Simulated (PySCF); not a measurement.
# C₂H₆Mg: electronic structure in real space

Aim: take C₂H₆Mg and see where an electron leaves and enters, localise its valence orbitals, pull one bond apart with RHF, UHF and CASSCF, compute its lowest excited states and analyse its density (charges, bond critical points, surface potential).

Computed with PySCF 2.14.0. Level: levels as typed in each script, gas phase, geometry from GFN2-xTB.

## Step 1: The starting structure

SMILES `C[Mg]C`, 9 atoms, charge 0, spin multiplicity 1.

Bond lengths: C1–Mg2 2.141 Å, C1–H4 1.092 Å, C1–H5 1.092 Å, C1–H6 1.092 Å, Mg2–C3 2.141 Å, C3–H7 1.092 Å, C3–H8 1.092 Å, C3–H9 1.092 Å. Angles: Mg2–C1–H4 111.7°, Mg2–C1–H5 111.5°, Mg2–C1–H6 111.6°, H4–C1–H5 107.2°, H4–C1–H6 107.2°, H5–C1–H6 107.2°, C1–Mg2–C3 179.8°, Mg2–C3–H7 111.5°, Mg2–C3–H8 111.7°, Mg2–C3–H9 111.6°, H7–C3–H8 107.6°, H7–C3–H9 107.2°, H8–C3–H9 106.9°.

As a file:

```
atom    x (Å)    y (Å)    z (Å)
  C1   2.1413  -0.0014   0.0002
 Mg2   0.0000   0.0021  -0.0003
  C3  -2.1412  -0.0008   0.0008
  H4   2.5436  -0.7228   0.7146
  H5   2.5438   0.9778   0.2676
  H6   2.5434  -0.2596  -0.9817
  H7  -2.5434   0.9805   0.2614
  H8  -2.5436  -0.7220   0.7153
  H9  -2.5438  -0.2657  -0.9791
```

## Step 2: Removing and adding an electron (PBE0/def2-svp)

input.py reads:

```python
import numpy as np
from pyscf import gto, scf, dft
from pyscf.scf import atom_ks, atom_hf
from scipy.linalg import block_diag

def solve(mol, dm0=None, hcore=None):
    mf = (dft.UKS if mol.spin else dft.RKS)(mol, xc='pbe0')
    mf.grids.level = 3
    mf = mf.density_fit(auxbasis='def2-universal-jkfit')
    mf.conv_tol, mf.max_cycle = 1e-8, 80
    if hcore is not None:
        mf.get_hcore = lambda *args: hcore
    mf.kernel(dm0)
    if not mf.converged:
        mf = mf.newton().run(mf.mo_coeff, mf.mo_occ, max_cycle=30)
    assert mf.converged, 'SCF not converged'
    return mf

mol = gto.M(atom='''
C      2.14129    -0.00138     0.00021
Mg    -0.00004     0.00207    -0.00035
C     -2.14124    -0.00081     0.00083
H      2.54362    -0.72278     0.71458
H      2.54382     0.97785     0.26760
H      2.54345    -0.25957    -0.98170
H     -2.54339     0.98052     0.26136
H     -2.54360    -0.72199     0.71529
H     -2.54376    -0.26572    -0.97914
''', basis='def2-svp', charge=0, spin=0, verbose=4)
mf = solve(mol)
out = dict(e0=mf.e_tot, dm0=mf.make_rdm1(), c=mf.mo_coeff, occ=mf.mo_occ, eps=mf.mo_energy)
for name, dq, spin in [('cation', 1, 1), ('anion', -1, 1)]:
    ion = mol.copy().set(charge=mol.charge + dq, spin=spin).build()
    mi = solve(ion)
    if spin and dq > 0 and mol.nao < 130:
        c, _, stable, _ = mi.stability(return_status=True)
        if not stable:
            mi = solve(ion, mi.make_rdm1(c, mi.mo_occ))
    print(name, 'vertical energy change / eV', (mi.e_tot - mf.e_tot) * 27.211386)
    out.update({'e_' + name: mi.e_tot, 'dm_' + name: mi.make_rdm1(), 's2_' + name: mi.spin_square()[0], 'eps_' + name: mi.mo_energy, 'occ_' + name: mi.mo_occ})
# spherically averaged free atoms, for the promolecule
atm = atom_ks.get_atm_nrks(mol, xc='pbe0')
pro = block_diag(*[(atm[a[0]][2] * atm[a[0]][3]) @ atm[a[0]][2].T for a in mol._atom])
np.savez('result.npz', pro=pro, **out)
```

On the command line:

```console
$ OMP_NUM_THREADS=1 python input.py
```

The log of the run:

```text
[ENV] PYSCF_TMPDIR <dir>
[ENV] PYSCF_MAX_MEMORY 1650
[INPUT] verbose = 4
[INPUT] num. atoms = 9
[INPUT] num. electrons = 30
[INPUT] charge = 0
[INPUT] spin (= nelec alpha-beta = 2S) = 0
[INPUT] symmetry False subgroup None
[INPUT] Mole.unit = angstrom
[INPUT] Symbol           X                Y                Z      unit          X                Y                Z       unit  Magmom
[INPUT]  1 C      2.141290000000  -0.001380000000   0.000210000000 AA    4.046451653270  -0.002607822052   0.000396842486 Bohr   0.0
[INPUT]  2 Mg    -0.000040000000   0.002070000000  -0.000350000000 AA   -0.000075589045   0.003911733078  -0.000661404144 Bohr   0.0
[INPUT]  3 C     -2.141240000000  -0.000810000000   0.000830000000 AA   -4.046357166964  -0.001530678161   0.001568472683 Bohr   0.0
[INPUT]  4 H      2.543620000000  -0.722780000000   0.714580000000 AA    4.806745164966  -1.365856248313   1.350360494092 Bohr   0.0
[INPUT]  5 H      2.543820000000   0.977850000000   0.267600000000 AA    4.807123110191   1.847868690906   0.505690710934 Bohr   0.0
[INPUT]  6 H      2.543450000000  -0.259570000000  -0.981700000000 AA    4.806423911525  -0.490516210153  -1.855144136486 Bohr   0.0
[INPUT]  7 H     -2.543390000000   0.980520000000   0.261360000000 AA   -4.806310527958   1.852914259659   0.493898819916 Bohr   0.0
[INPUT]  8 H     -2.543600000000  -0.721990000000   0.715290000000 AA   -4.806707370444  -1.364363364675   1.351702199640 Bohr   0.0
[INPUT]  9 H     -2.543760000000  -0.265720000000  -0.979140000000 AA   -4.807009726624  -0.502138025819  -1.850306437607 Bohr   0.0

nuclear repulsion = 78.0740446852946
number of shells = 38
number of NR pGTOs = 126
number of NR cGTOs = 76
basis = def2-svp
ecp = {}

******** <class 'pyscf.df.df_jk.DFRKS'> ********
method = DFRKS
initial guess = minao
damping factor = 0
level_shift factor = 0
DIIS = <class 'pyscf.scf.diis.CDIIS'>
diis_start_cycle = 1
diis_space = 8
diis_damp = 0
SCF conv_tol = 1e-08
SCF conv_tol_grad = None
SCF max_cycles = 80
direct_scf = False
XC library pyscf.dft.libxc version 7.0.0
    S. Lehtola, C. Steigemann, M. J.T. Oliveira, and M. A.L. Marques.,  SoftwareX 7, 1–5 (2018)
XC functionals = pbe0
    C. Adamo and V. Barone.,  J. Chem. Phys. 110, 6158 (1999)
    M. Ernzerhof and G. E. Scuseria.,  J. Chem. Phys. 110, 5029 (1999)
radial grids:
    Treutler-Ahlrichs [JCP 102, 346 (1995); DOI:10.1063/1.469408] (M4) radial grids

becke partition: Becke, JCP 88, 2547 (1988); DOI:10.1063/1.454033
pruning grids: <function nwchem_prune at 0xe862fc4e36a0>
grids dens level: 3
symmetrized grids: False
atomic radii adjust function: <function treutler_atomic_radii_adjust at 0xe862fc5245e0>
small_rho_cutoff = 0
Set gradient conv threshold to 0.0001
Initial guess from minao.
tot grids = 105664
******** <class 'pyscf.df.df.DF'> ********
auxbasis = def2-universal-jkfit
init E= -279.317699137111
[... the frontier-level lines of each cycle are left out ...]
cycle= 1 E= -279.460278874921  delta_E= -0.143  |g|= 0.521  |ddm|= 2.86
cycle= 2 E= -279.415392244543  delta_E= 0.0449  |g|= 0.645  |ddm|= 1.32
cycle= 3 E= -279.540752002855  delta_E= -0.125  |g|= 0.00989  |ddm|= 0.731
cycle= 4 E= -279.540785612289  delta_E= -3.36e-05  |g|= 0.00203  |ddm|= 0.0274
cycle= 5 E= -279.540786917386  delta_E= -1.31e-06  |g|= 0.00034  |ddm|= 0.00614
cycle= 6 E= -279.540786965628  delta_E= -4.82e-08  |g|= 5.89e-05  |ddm|= 0.000722
cycle= 7 E= -279.540786966832  delta_E= -1.2e-09  |g|= 1.58e-05  |ddm|= 0.000102
Extra cycle  E= -279.540786966786  delta_E= 4.62e-11  |g|= 2.05e-05  |ddm|= 4.06e-05
converged SCF energy = -279.540786966786

******** <class 'pyscf.df.df_jk.DFUKS'> ********
method = DFUKS
initial guess = minao
damping factor = 0
level_shift factor = 0
DIIS = <class 'pyscf.scf.diis.CDIIS'>
diis_start_cycle = 1
diis_space = 8
diis_damp = 0
SCF conv_tol = 1e-08
SCF conv_tol_grad = None
SCF max_cycles = 80
direct_scf = False
number electrons alpha = 15  beta = 14
XC library pyscf.dft.libxc version 7.0.0
    S. Lehtola, C. Steigemann, M. J.T. Oliveira, and M. A.L. Marques.,  SoftwareX 7, 1–5 (2018)
XC functionals = pbe0
    C. Adamo and V. Barone.,  J. Chem. Phys. 110, 6158 (1999)
    M. Ernzerhof and G. E. Scuseria.,  J. Chem. Phys. 110, 5029 (1999)
radial grids:
    Treutler-Ahlrichs [JCP 102, 346 (1995); DOI:10.1063/1.469408] (M4) radial grids

becke partition: Becke, JCP 88, 2547 (1988); DOI:10.1063/1.454033
pruning grids: <function nwchem_prune at 0xe862fc4e36a0>
grids dens level: 3
symmetrized grids: False
atomic radii adjust function: <function treutler_atomic_radii_adjust at 0xe862fc5245e0>
small_rho_cutoff = 0
Set gradient conv threshold to 0.0001
tot grids = 105664
******** <class 'pyscf.df.df.DF'> ********
auxbasis = def2-universal-jkfit
init E= -279.317699137111


cycle= 1 E= -279.205116580892  delta_E= 0.113  |g|= 0.178  |ddm|= 2.01
cycle= 2 E= -279.213099187103  delta_E= -0.00798  |g|= 0.163  |ddm|= 0.783
cycle= 3 E= -279.229336871235  delta_E= -0.0162  |g|= 0.0228  |ddm|= 0.26
cycle= 4 E= -279.229741725444  delta_E= -0.000405  |g|= 0.00741  |ddm|= 0.0411
cycle= 5 E= -279.229811636486  delta_E= -6.99e-05  |g|= 0.00197  |ddm|= 0.0252
cycle= 6 E= -279.229821049374  delta_E= -9.41e-06  |g|= 0.00134  |ddm|= 0.0119
cycle= 7 E= -279.229821834088  delta_E= -7.85e-07  |g|= 0.001  |ddm|= 0.00314
cycle= 8 E= -279.229822612976  delta_E= -7.79e-07  |g|= 5.93e-05  |ddm|= 0.00153
cycle= 9 E= -279.229822617991  delta_E= -5.01e-09  |g|= 1.38e-05  |ddm|= 0.000122
...
******** <class 'pyscf.df.df.DF'> ********
auxbasis = def2-universal-jkfit
init E= -279.317699137111


cycle= 1 E= -279.377921497947  delta_E= -0.0602  |g|= 0.45  |ddm|= 2.23
cycle= 2 E= -279.297043990448  delta_E= 0.0809  |g|= 0.591  |ddm|= 3.97
cycle= 3 E= -279.512139526133  delta_E= -0.215  |g|= 0.0139  |ddm|= 1.81
cycle= 4 E= -279.512564008108  delta_E= -0.000424  |g|= 0.00626  |ddm|= 0.338
cycle= 5 E= -279.512628346723  delta_E= -6.43e-05  |g|= 0.00197  |ddm|= 0.121
cycle= 6 E= -279.512640063577  delta_E= -1.17e-05  |g|= 0.000321  |ddm|= 0.0804
cycle= 7 E= -279.512640515767  delta_E= -4.52e-07  |g|= 7.46e-05  |ddm|= 0.0196
cycle= 8 E= -279.51264052907  delta_E= -1.33e-08  |g|= 4.72e-05  |ddm|= 0.00202
cycle= 9 E= -279.512640531996  delta_E= -2.93e-09  |g|= 1.77e-05  |ddm|= 0.000281
Extra cycle  E= -279.512640533514  delta_E= -1.52e-09  |g|= 1.63e-05  |ddm|= 0.000291
converged SCF energy = -279.512640533514  <S^2> = 0.75106124  2S+1 = 2.001061
anion vertical energy change / eV 0.765903460281812
Spherically averaged atomic KS for {'C', 'H', 'Mg'}

******** <class 'pyscf.scf.atom_ks.AtomSphAverageRKS'> ********
method = AtomSphAverageRKS
initial guess = vsap
damping factor = 0
level_shift factor = 0
diis_start_cycle = 1
diis_space = 12
SCF conv_tol = 1e-09
SCF conv_tol_grad = None
SCF max_cycles = 50
direct_scf = True
direct_scf_tol = 1e-13
XC library pyscf.dft.libxc version 7.0.0
    S. Lehtola, C. Steigemann, M. J.T. Oliveira, and M. A.L. Marques.,  SoftwareX 7, 1–5 (2018)
XC functionals = pbe0
    C. Adamo and V. Barone.,  J. Chem. Phys. 110, 6158 (1999)
    M. Ernzerhof and G. E. Scuseria.,  J. Chem. Phys. 110, 5029 (1999)
radial grids:
    Treutler-Ahlrichs [JCP 102, 346 (1995); DOI:10.1063/1.469408] (M4) radial grids

becke partition: Becke, JCP 88, 2547 (1988); DOI:10.1063/1.454033
pruning grids: <function nwchem_prune at 0xe862fc4e36a0>
grids dens level: 3
symmetrized grids: False
atomic radii adjust function: <function treutler_atomic_radii_adjust at 0xe862fc5245e0>
User specified grid scheme (100, 434)
small_rho_cutoff = 0
Set gradient conv threshold to 3.16228e-05
tot grids = 24752
init E= 40.4624708149006
cycle= 1 E= 40.4468381542644  delta_E= -0.0156  |g|=    0  |ddm|= 0.565
cycle= 2 E= 40.4431903995067  delta_E= -0.00365  |g|=    0  |ddm|= 0.228
cycle= 3 E= 40.4420181580345  delta_E= -0.00117  |g|=    0  |ddm|= 0.119
cycle= 4 E= 40.4418154676104  delta_E= -0.000203  |g|=    0  |ddm|= 0.0556
cycle= 5 E= 40.4417508699076  delta_E= -6.46e-05  |g|=    0  |ddm|= 0.0278
cycle= 6 E= 40.4417397395594  delta_E= -1.11e-05  |g|=    0  |ddm|= 0.013
cycle= 7 E= 40.4417362071646  delta_E= -3.53e-06  |g|=    0  |ddm|= 0.00652
cycle= 8 E= 40.4417355960701  delta_E= -6.11e-07  |g|=    0  |ddm|= 0.00305
cycle= 9 E= 40.4417354023274  delta_E= -1.94e-07  |g|=    0  |ddm|= 0.00153
cycle= 10 E= 40.4417353687764  delta_E= -3.36e-08  |g|=    0  |ddm|= 0.000715
cycle= 11 E= 40.4417353581418  delta_E= -1.06e-08  |g|=    0  |ddm|= 0.000358
cycle= 12 E= 40.4417353562998  delta_E= -1.84e-09  |g|=    0  |ddm|= 0.000168
cycle= 13 E= 40.4417353555907  delta_E= -7.09e-10  |g|=    0  |ddm|= 4.96e-05
Extra cycle  E= 40.4417353555794  delta_E= -1.13e-11  |g|=    0  |ddm|= 1.31e-05
Atomic HF for atom  C  converged. SCF energy = 40.4417353555794

******** <class 'pyscf.scf.atom_ks.AtomSphAverageRKS'> ********
method = AtomSphAverageRKS
initial guess = vsap
damping factor = 0
level_shift factor = 0
diis_start_cycle = 1
diis_space = 12
SCF conv_tol = 1e-09
SCF conv_tol_grad = None
SCF max_cycles = 50
direct_scf = True
direct_scf_tol = 1e-13
XC library pyscf.dft.libxc version 7.0.0
    S. Lehtola, C. Steigemann, M. J.T. Oliveira, and M. A.L. Marques.,  SoftwareX 7, 1–5 (2018)
XC functionals = pbe0
    C. Adamo and V. Barone.,  J. Chem. Phys. 110, 6158 (1999)
    M. Ernzerhof and G. E. Scuseria.,  J. Chem. Phys. 110, 5029 (1999)
radial grids:
    Treutler-Ahlrichs [JCP 102, 346 (1995); DOI:10.1063/1.469408] (M4) radial grids

becke partition: Becke, JCP 88, 2547 (1988); DOI:10.1063/1.454033
pruning grids: <function nwchem_prune at 0xe862fc4e36a0>
grids dens level: 3
symmetrized grids: False
atomic radii adjust function: <function treutler_atomic_radii_adjust at 0xe862fc5245e0>
User specified grid scheme (100, 434)
small_rho_cutoff = 0
Set gradient conv threshold to 3.16228e-05
tot grids = 23232
init E= -121.811462212661
cycle= 1 E= -121.8154425185  delta_E= -0.00398  |g|=    0  |ddm|= 0.318
cycle= 2 E= -121.815617112239  delta_E= -0.000175  |g|=    0  |ddm|= 0.0712
cycle= 3 E= -121.815624597778  delta_E= -7.49e-06  |g|=    0  |ddm|= 0.0142
cycle= 4 E= -121.815624921506  delta_E= -3.24e-07  |g|=    0  |ddm|= 0.00299
cycle= 5 E= -121.815624935483  delta_E= -1.4e-08  |g|=    0  |ddm|= 0.000619
cycle= 6 E= -121.815624936087  delta_E= -6.04e-10  |g|=    0  |ddm|= 0.000129
Extra cycle  E= -121.815624936113  delta_E= -2.6e-11  |g|=    0  |ddm|= 2.68e-05
Atomic HF for atom  Mg  converged. SCF energy = -121.815624936113

******** <class 'pyscf.scf.atom_ks.AtomSphAverageRKS'> ********
method = AtomSphAverageRKS
initial guess = vsap
damping factor = 0
level_shift factor = 0
diis_start_cycle = 1
diis_space = 12
SCF conv_tol = 1e-09
SCF conv_tol_grad = None
SCF max_cycles = 50
direct_scf = True
direct_scf_tol = 1e-13
XC library pyscf.dft.libxc version 7.0.0
    S. Lehtola, C. Steigemann, M. J.T. Oliveira, and M. A.L. Marques.,  SoftwareX 7, 1–5 (2018)
XC functionals = pbe0
    C. Adamo and V. Barone.,  J. Chem. Phys. 110, 6158 (1999)
    M. Ernzerhof and G. E. Scuseria.,  J. Chem. Phys. 110, 5029 (1999)
radial grids:
    Treutler-Ahlrichs [JCP 102, 346 (1995); DOI:10.1063/1.469408] (M4) radial grids

becke partition: Becke, JCP 88, 2547 (1988); DOI:10.1063/1.454033
pruning grids: <function nwchem_prune at 0xe862fc4e36a0>
grids dens level: 3
symmetrized grids: False
atomic radii adjust function: <function treutler_atomic_radii_adjust at 0xe862fc5245e0>
User specified grid scheme (100, 434)
small_rho_cutoff = 0
Set gradient conv threshold to 3.16228e-05
tot grids = 26240
init E= 77.6473218590954
cycle= 1 E= 77.6399318505363  delta_E= -0.00739  |g|=    0  |ddm|= 0.207
cycle= 2 E= 77.6399174153783  delta_E= -1.44e-05  |g|=    0  |ddm|= 0.00912
cycle= 3 E= 77.639917359956  delta_E= -5.54e-08  |g|=    0  |ddm|= 0.000565
cycle= 4 E= 77.639917359748  delta_E= -2.08e-10  |g|=    0  |ddm|= 3.46e-05
Extra cycle  E= 77.6399173597473  delta_E= -7.82e-13  |g|=    0  |ddm|= 2.12e-06
Atomic HF for atom  H  converged. SCF energy = 77.6399173597473
```

It took 1.7 min on 1 thread of Arm Neoverse N1, shared host; peak memory 0.45 GiB.

The free atoms at the end serve only for the promolecule density; their printed energies are not used.

## Step 3: Analysis of result.npz

Dual descriptor f⁺ − f⁻.

Electrophilic (positive): Mg2 (+0.38). Nucleophilic (negative): C1 and C3 (−0.14). f⁻ (Hirshfeld-condensed), largest first: Mg2 (0.21), C1 and C3 (0.19 each) and H4, H5, H6, H7, H8 and H9 (0.07 each); the vertical ionisation energy is 8.46 eV. f⁺ (Hirshfeld-condensed), largest first: Mg2 (0.60), H4, H5, H6, H7, H8 and H9 (0.05 each) and C1 and C3 (0.05 each); the vertical electron affinity is −0.77 eV (negative: the extra electron isn't bound in the gas phase and is held by the finite basis).

```
atom     f⁻     f⁺  charge
  C1  +0.19  +0.05   −0.34
 Mg2  +0.21  +0.60   +0.62
  C3  +0.19  +0.05   −0.34
  H4  +0.07  +0.05   +0.01
  H5  +0.07  +0.05   +0.01
  H6  +0.07  +0.05   +0.01
  H7  +0.07  +0.05   +0.01
  H8  +0.07  +0.05   +0.01
  H9  +0.07  +0.05   +0.01
```

(Part 1 of 4 ends here.)
